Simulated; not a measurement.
With PBE+D3(BJ) in a plane-wave PAW code, Pt in the fcc (Cu type) structure (Fm-3m) relaxes to a = 3.928 Å. Pt has 12 nearest neighbours from 2.78 Å (cuboctahedral).

Electronic character: metallic (no gap).

Measured, for comparison: a (Å) 3.913 [static lattice; 0 K; as given in Daniel Mejia-Rodriguez, S. B. Trickey, Physical review. B. (2018), arXiv:1807.09216] against 3.928. The calculation is for a static lattice.

The cell was relaxed with PBE+D3(BJ) under the symmetry of its start. The run is not spin-polarised. The pairwise dispersion correction was not fitted to metals. Scalar-relativistic: spin–orbit coupling is off unless named, which matters more the heavier the elements.

Potentials: the later of the program's two PAW sets.
